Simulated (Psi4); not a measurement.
# C5H6 (cyclopentadiene) at PBE0/6-31G(d) (spherical functions), part 2 of 2

Psi4 1.11.

## 3. The triplet at the same level

Contents of calc.dat:

```
memory 1600 MB

molecule m {
  0 3
  C     -2.25047484     0.82316470    -0.47847865
  C     -1.37572062     0.02910178     1.76576009
  C      1.31524938    -0.76496114     1.47738788
  C      1.84418373    -0.30613563    -1.25477815
  C     -0.24453056     0.61491688    -2.35988998
  H     -4.13755535     1.51310371    -0.86152614
  H     -2.40996773    -0.04459754     3.52641792
  H      1.59776344    -2.75314199     1.99933024
  H      2.58155486     0.32711159     2.70608781
  H      3.64263608    -0.67501017    -2.15164217
  H     -0.43955030     1.12911136    -4.33011844
  units bohr
  symmetry c1
  no_reorient
  no_com
}

set basis 6-31G*
set reference uks
set puream true
set e_convergence 1e-09
set d_convergence 1e-08
set scf_type pk
set dft_radial_points 99
set dft_spherical_points 590
set maxiter 200

e_tot, wfn = gradient("pbe0", return_wfn=True)
print_variables()
```

On the command line:

```console
psi4 calc.dat calc.out -n 1
```

calc.out:

```text
Psi4 1.11 release

gradient() will perform analytic gradient computation.

   => Loading Basis Set <=

    Name: 6-31G*
    Role: ORBITAL
    Keyword: BASIS

         ---------------------------------------------------------
                                   SCF
                              UKS Reference
                        1 Threads,   1525 MiB Core
         ---------------------------------------------------------

  ==> Geometry <==

    Molecular point group: c1
    Full point group: C1

    Geometry (in Bohr), charge = 0, multiplicity = 3:

       Center              X                  Y                   Z               Mass
    ------------   -----------------  -----------------  -----------------  -----------------
         C           -2.250474840000     0.823164700000    -0.478478650000    12.000000000000
         C           -1.375720620000     0.029101780000     1.765760090000    12.000000000000
         C            1.315249380000    -0.764961140000     1.477387880000    12.000000000000
         C            1.844183730000    -0.306135630000    -1.254778150000    12.000000000000
         C           -0.244530560000     0.614916880000    -2.359889980000    12.000000000000
         H           -4.137555350000     1.513103710000    -0.861526140000     1.007825032230
         H           -2.409967730000    -0.044597540000     3.526417920000     1.007825032230
         H            1.597763440000    -2.753141990000     1.999330240000     1.007825032230
         H            2.581554860000     0.327111590000     2.706087810000     1.007825032230
         H            3.642636080000    -0.675010170000    -2.151642170000     1.007825032230
         H           -0.439550300000     1.129111360000    -4.330118440000     1.007825032230

  Running in c1 symmetry.

  Rotational constants: A =      0.28198  B =      0.27777  C =      0.14362 [cm^-1]
  Rotational constants: A =   8453.53715  B =   8327.28410  C =   4305.49549 [MHz]
  Nuclear repulsion =  157.413912428187160

  Charge       = 0
  Multiplicity = 3
  Electrons    = 36
  Nalpha       = 19
  Nbeta        = 17

  ==> Algorithm <==

  SCF Algorithm Type is PK.
  DIIS enabled.
  MOM disabled.
  Fractional occupation disabled.
  Guess Type is SAD.
  Energy threshold   = 1.00e-09
  Density threshold  = 1.00e-08
  Integral threshold = 1.00e-12

  ==> Primary Basis <==

  Basis Set: 6-31G*
    Blend: 6-31G*
    Number of shells: 42
    Number of basis functions: 82
    Number of Cartesian functions: 87
    Spherical Harmonics?: true
    Max angular momentum: 2

  ==> DFT Potential <==

   => LibXC <=

    Version 7.1.2

   => Composite Functional: PBE0 <=

    PBE0 Hyb-GGA Exchange-Correlation Functional

    Deriv               =              1
    GGA                 =           TRUE
    Meta                =          FALSE

    Exchange Hybrid     =           TRUE
    MP2 Hybrid          =          FALSE

   => Exchange Functionals <=

    0.7500   Perdew, Burke & Ernzerhof

   => Exact (HF) Exchange <=

    0.2500               HF

   => Correlation Functionals <=

    1.0000   Perdew, Burke & Ernzerhof

   => LibXC Density Thresholds  <==

    XC_HYB_GGA_XC_PBEH:  1.00E-15

   => Molecular Quadrature <=

    Radial Scheme          =       TREUTLER
    Pruning Scheme         =           NONE
    Nuclear Scheme         =       TREUTLER

    Blocking Scheme        =         OCTREE
    BS radius alpha        =              1
    Pruning alpha          =              1
    Radial Points          =             99
    Spherical Points       =            590
    Total Points           =         597326
    Total Blocks           =           4242
    Max Points             =            256
    Max Functions          =             82
    Weights Tolerance      =       1.00E-15

  ==> Integral Setup <==

  Using in-core PK algorithm.
   Calculation information:
      Number of atoms:                  11
      Number of AO shells:              42
      Number of primitives:             99
      Number of atomic orbitals:        87
      Number of basis functions:        82

      Integral cutoff                 1.00e-12
      Number of threads:                 1

  Performing in-core PK
  Using 11583812 doubles for integral storage.
  We computed 399230 shell quartets total.
  Whereas there are 408156 unique shell quartets.

  ==> DiskJK: Disk-Based J/K Matrices <==

    J tasked:                  Yes
    K tasked:                  Yes
    wK tasked:                  No
    Memory [MiB]:              344
    Schwarz Cutoff:          1E-12

  Cached 50.0% of DFT collocation blocks in 0.627 [GiB].

  Minimum eigenvalue in the overlap matrix is 1.6397721067E-03.
  Reciprocal condition number of the overlap matrix is 2.8547680383E-04.
    Using symmetric orthogonalization.

  ==> Pre-Iterations <==

  SCF Guess: Superposition of Atomic Densities via on-the-fly atomic UHF (no occupation information).

   -------------------------
    Irrep   Nso     Nmo
   -------------------------
     A         82      82
   -------------------------
    Total      82      82
   -------------------------

  ==> Iterations <==

                        Total Energy        Delta E     RMS |[F,P]|

   @UKS iter SAD:  -193.48926222756694   -1.93489e+02   0.00000e+00
   @UKS iter   1:  -193.48766822819513    1.59400e-03   8.06971e-03 DIIS/ADIIS
   @UKS iter   2:  -193.45648218391193    3.11860e-02   8.86182e-03 DIIS/ADIIS
   @UKS iter   3:  -193.74240406639569   -2.85922e-01   4.38806e-04 DIIS/ADIIS
   @UKS iter   4:  -193.74308391590836   -6.79850e-04   1.32196e-04 DIIS/ADIIS
   @UKS iter   5:  -193.74316956677916   -8.56509e-05   8.12275e-05 DIIS
   @UKS iter   6:  -193.74319950196357   -2.99352e-05   2.36760e-05 DIIS
   @UKS iter   7:  -193.74320512430438   -5.62234e-06   8.89969e-06 DIIS
   @UKS iter   8:  -193.74320542597999   -3.01676e-07   2.71288e-06 DIIS
   @UKS iter   9:  -193.74320544565157   -1.96716e-08   1.88779e-06 DIIS
   @UKS iter  10:  -193.74320545861090   -1.29593e-08   5.87137e-07 DIIS
   @UKS iter  11:  -193.74320546027036   -1.65946e-09   8.08433e-08 DIIS
   @UKS iter  12:  -193.74320546032328   -5.29212e-11   1.45978e-08 DIIS
   @UKS iter  13:  -193.74320546032507   -1.79057e-12   3.54647e-09 DIIS
  Energy and wave function converged.

  ==> Post-Iterations <==

   Electrons on quadrature grid:
      Nalpha   =   18.9999998486 ; deviation = -1.514e-07
      Nbeta    =   16.9999998166 ; deviation = -1.834e-07
      Ntotal   =   35.9999996653 ; deviation = -3.347e-07

   @Spin Contamination Metric:   7.101901790E-03
   @S^2 Expected:                2.000000000E+00
   @S^2 Observed:                2.007101902E+00
   @S   Expected:                1.000000000E+00
   @S   Observed:                1.000000000E+00

    Orbital Energies [Eh]
    ---------------------

    Alpha Occupied:

       1A    -10.228002     2A    -10.227762     3A    -10.226994
       4A    -10.226910     5A    -10.220554     6A     -0.897262
       7A     -0.748489     8A     -0.722417     9A     -0.572090
      10A     -0.551532    11A     -0.532871    12A     -0.455508
      13A     -0.415034    14A     -0.388491    15A     -0.370930
      16A     -0.367035    17A     -0.332785    18A     -0.275577
      19A     -0.104491

    Alpha Virtual:

      20A      0.061927    21A      0.122627    22A      0.160977
      23A      0.176776    24A      0.183760    25A      0.185979
      26A      0.191329    27A      0.213112    28A      0.246442
      29A      0.345759    30A      0.361664    31A      0.457685
      32A      0.545813    33A      0.561167    34A      0.590971
      35A      0.597331    36A      0.600214    37A      0.626380
      38A      0.635633    39A      0.649616    40A      0.677647
      41A      0.689626    42A      0.746336    43A      0.756779
      44A      0.822575    45A      0.875706    46A      0.882050
      47A      0.887243    48A      0.905375    49A      0.941890
      50A      0.950978    51A      0.960123    52A      1.052836
      53A      1.159240    54A      1.180383    55A      1.290738
      56A      1.372315    57A      1.377285    58A      1.453801
      59A      1.472298    60A      1.488431    61A      1.521709
      62A      1.693631    63A      1.852197    64A      1.893099
      65A      1.934164    66A      2.011336    67A      2.035335
      68A      2.060301    69A      2.104661    70A      2.185438
      71A      2.240563    72A      2.271998    73A      2.297198
      74A      2.404077    75A      2.499013    76A      2.502140
      77A      2.599312    78A      2.651958    79A      2.723277
      80A      2.834913    81A      2.971873    82A      3.021612

    Beta Occupied:

       1A    -10.224383     2A    -10.224070     3A    -10.222510
       4A    -10.214525     5A    -10.214522     6A     -0.875368
       7A     -0.714829     8A     -0.712761     9A     -0.552302
      10A     -0.536466    11A     -0.525491    12A     -0.425083
      13A     -0.406832    14A     -0.378554    15A     -0.363963
      16A     -0.361891    17A     -0.281345

    Beta Virtual:

      18A     -0.119310    19A      0.036466    20A      0.127989
      21A      0.128585    22A      0.168503    23A      0.183343
      24A      0.191997    25A      0.194339    26A      0.203669
      27A      0.223302    28A      0.253860    29A      0.355827
      30A      0.369970    31A      0.464655    32A      0.570891
      33A      0.583745    34A      0.608118    35A      0.611511
      36A      0.641590    37A      0.642790    38A      0.657511
      39A      0.690116    40A      0.699074    41A      0.725921
      42A      0.762793    43A      0.770615    44A      0.832454
      45A      0.881037    46A      0.887642    47A      0.896247
      48A      0.915894    49A      0.958735    50A      0.961807
      51A      0.968802    52A      1.069609    53A      1.174331
      54A      1.194613    55A      1.298917    56A      1.402495
      57A      1.418857    58A      1.474490    59A      1.487509
      60A      1.501278    61A      1.566766    62A      1.707134
      63A      1.863023    64A      1.907465    65A      1.974157
      66A      2.014100    67A      2.062542    68A      2.068408
      69A      2.127590    70A      2.199768    71A      2.294365
      72A      2.312432    73A      2.326111    74A      2.423189
      75A      2.532673    76A      2.541207    77A      2.616618
      78A      2.671147    79A      2.735857    80A      2.840870
      81A      2.977672    82A      3.027055

    Final Occupation by Irrep:
              A
    DOCC [    17 ]
    SOCC [     2 ]
    NA   [    19 ]
    NB   [    17 ]

  @UKS Final Energy:  -193.74320546032507

   => Energetics <=

    Nuclear Repulsion Energy =            157.4139124281871602
    One-Electron Energy =                -571.3693497653860049
    Two-Electron Energy =                 242.3822819708067016
    DFT Exchange-Correlation Energy =     -22.1700500939329039
    Empirical Dispersion Energy =           0.0000000000000000
    VV10 Nonlocal Energy =                  0.0000000000000000
    Total Energy =                       -193.7432054603250720

  UHF NO Occupations:
  HONO-2 :   17  A 1.9990603
  HONO-1 :   18  A 1.0000000
  HONO-0 :   19  A 1.0000000
  LUNO+0 :   20  A 0.0009397
  LUNO+1 :   21  A 0.0009128
  LUNO+2 :   22  A 0.0007967
  LUNO+3 :   23  A 0.0002497

Computation Completed

Properties will be evaluated at   0.000000,   0.000000,   0.000000 [a0]

Properties computed using the SCF density matrix

 Multipole Moments:

 ------------------------------------------------------------------------------------
     Multipole            Electronic (a.u.)      Nuclear  (a.u.)        Total (a.u.)
 ------------------------------------------------------------------------------------

 L = 1.  Multiply by 2.5417464519 to convert [e a0] to [Debye]
 Dipole X            :          3.4402047           -3.4328765            0.0073282
 Dipole Y            :         -1.8776021            1.8730965           -0.0045056
 Dipole Z            :          4.2197600           -4.2114436            0.0083164
 Magnitude           :                                                    0.0119652

 ------------------------------------------------------------------------------------

	total time  =         31 seconds =       0.52 minutes

         ------------------------------------------------------------
                                   SCF GRAD
         ------------------------------------------------------------

  ==> Geometry <==

    Molecular point group: c1
    Full point group: C1

    Geometry (in Bohr), charge = 0, multiplicity = 3:

       Center              X                  Y                   Z               Mass
    ------------   -----------------  -----------------  -----------------  -----------------
         C           -2.250474840000     0.823164700000    -0.478478650000    12.000000000000
         C           -1.375720620000     0.029101780000     1.765760090000    12.000000000000
         C            1.315249380000    -0.764961140000     1.477387880000    12.000000000000
         C            1.844183730000    -0.306135630000    -1.254778150000    12.000000000000
         C           -0.244530560000     0.614916880000    -2.359889980000    12.000000000000
         H           -4.137555350000     1.513103710000    -0.861526140000     1.007825032230
         H           -2.409967730000    -0.044597540000     3.526417920000     1.007825032230
         H            1.597763440000    -2.753141990000     1.999330240000     1.007825032230
         H            2.581554860000     0.327111590000     2.706087810000     1.007825032230
         H            3.642636080000    -0.675010170000    -2.151642170000     1.007825032230
         H           -0.439550300000     1.129111360000    -4.330118440000     1.007825032230

  Nuclear repulsion =  157.413912428187160

  ==> Basis Set <==

  Basis Set: 6-31G*
    Blend: 6-31G*
    Number of shells: 42
    Number of basis functions: 82
    Number of Cartesian functions: 87
    Spherical Harmonics?: true
    Max angular momentum: 2

  ==> DirectJKGrad: Integral-Direct SCF Gradients <==

    Gradient:                    1
    J tasked:                  Yes
    K tasked:                  Yes
    wK tasked:                  No
    Integrals threads:           1
    Schwarz Cutoff:          1E-12

  ==> DFT Potential <==

   => LibXC <=

    Version 7.1.2

   => Composite Functional: PBE0 <=

    PBE0 Hyb-GGA Exchange-Correlation Functional

    Deriv               =              1
    GGA                 =           TRUE
    Meta                =          FALSE

    Exchange Hybrid     =           TRUE
    MP2 Hybrid          =          FALSE

   => Exchange Functionals <=

    0.7500   Perdew, Burke & Ernzerhof

   => Exact (HF) Exchange <=

    0.2500               HF

   => Correlation Functionals <=

    1.0000   Perdew, Burke & Ernzerhof

   => LibXC Density Thresholds  <==

    XC_HYB_GGA_XC_PBEH:  1.00E-15

   => Molecular Quadrature <=

    Radial Scheme          =       TREUTLER
    Pruning Scheme         =           NONE
    Nuclear Scheme         =       TREUTLER

    Blocking Scheme        =         OCTREE
    BS radius alpha        =              1
    Pruning alpha          =              1
    Radial Points          =             99
    Spherical Points       =            590
    Total Points           =         597326
    Total Blocks           =           4242
    Max Points             =            256
    Max Functions          =             82
    Weights Tolerance      =       1.00E-15

  -Total Gradient:
     Atom            X                  Y                   Z
    ------   -----------------  -----------------  -----------------
       1       -0.008883713429    -0.029150070886     0.139301627302
       2       -0.033046780421     0.028040073849    -0.076038009532
       3       -0.014985813298     0.008542800984    -0.016928657863
       4       -0.070438707800     0.031928611775    -0.040957680229
       5        0.135542423211    -0.044150020165     0.003889282287
       6        0.000804236027    -0.000821330503     0.002418574493
       7        0.000038487777     0.000346177538    -0.001580422216
       8       -0.003858426404     0.006032619335    -0.004775730373
       9       -0.005887882884    -0.000321127577    -0.006241007968
      10       -0.001544109597     0.000513515947    -0.000101732592
      11        0.002260930538    -0.000961658174     0.001014641051

	total time  =          7 seconds =       0.12 minutes

  Variable Map:
  ----------------------------------------------------------------------------
  "CURRENT ENERGY"              =>    -193.743205460325
  "CURRENT REFERENCE ENERGY"    =>    -193.743205460325
  "DD SOLVATION ENERGY"         =>       0.000000000000
  "DFT FUNCTIONAL TOTAL ENERGY" =>    -193.743205460325
  "DFT TOTAL ENERGY"            =>    -193.743205460325
  "DFT VV10 ENERGY"             =>       0.000000000000
  "DFT XC ENERGY"               =>     -22.170050093933
  "GRID ELECTRONS ALPHA"        =>      18.999999848642
  "GRID ELECTRONS BETA"         =>      16.999999816639
  "GRID ELECTRONS TOTAL"        =>      35.999999665281
  "NUCLEAR REPULSION ENERGY"    =>     157.413912428187
  "ONE-ELECTRON ENERGY"         =>    -571.369349765386
  "PCM POLARIZATION ENERGY"     =>       0.000000000000
  "PE ENERGY"                   =>       0.000000000000
  "SCF ITERATION ENERGY"        =>    -193.743205460325
  "SCF ITERATIONS"              =>      13.000000000000
  "SCF TOTAL ENERGY"            =>    -193.743205460325
  "TWO-ELECTRON ENERGY"         =>     242.382281970807
  "XC GRID RADIAL POINTS"       =>      99.000000000000
  "XC GRID SPHERICAL POINTS"    =>     590.000000000000
  "XC GRID TOTAL POINTS"        =>  597326.000000000000

  Array Variable Map:
  ----------------------------------------------------------------------------
  "CURRENT DIPOLE"              =>       0.007328218769 ... 0.008316353774 1 by 3
  "CURRENT GRADIENT"            =>      -0.008883713429 ... 0.001014641051 11 by 3
  "DFT TOTAL GRADIENT"          =>      -0.008883713429 ... 0.001014641051 11 by 3
  "SCF DIPOLE"                  =>       0.007328218769 ... 0.008316353774 1 by 3
  "SCF TOTAL ENERGIES"          =>    -193.489262227567 ... -193.743205460325 1 by 14
  "SCF TOTAL GRADIENT"          =>      -0.008883713429 ... 0.001014641051 11 by 3

    Psi4 run time: 0:00:37.77
```

Run time: 39 s. Hardware: 1 thread of Intel Xeon Platinum 8488C (Sapphire Rapids), shared host; peak memory 0.98 GiB.

## 4. Summary of results

The summary covers parts 1 to 2.

Level: PBE0/6-31G* (spherical functions).

| quantity | value |
| --- | --- |
| singlet: total energy | -193.86010 Eh |
| singlet: dipole moment | 0.48 D |
| singlet: HOMO energy | -6.04 eV |
| singlet: LUMO energy | -0.07 eV |
| singlet: HOMO–LUMO gap | 5.97 eV |
| singlet: largest force on an atom | 0.216 eV/Å |
| triplet: total energy | -193.74321 Eh |
| triplet: dipole moment | 0.03 D |
| triplet: HOMO energy (highest over α and β) | -2.84 eV |
| triplet: ⟨S²⟩ | 2.007 |
| triplet: largest force on an atom | 7.333 eV/Å |
| vertical energy of the triplet above the singlet | 3.181 eV |

**Reading.** At this shape the triplet lies 3.18 eV (307 kJ/mol) above the singlet. At PBE0/6-31G*: The measured dipole moment is 0.42 D (NIST CCCBDB); the computed value is 0.06 D (15 %) too high.
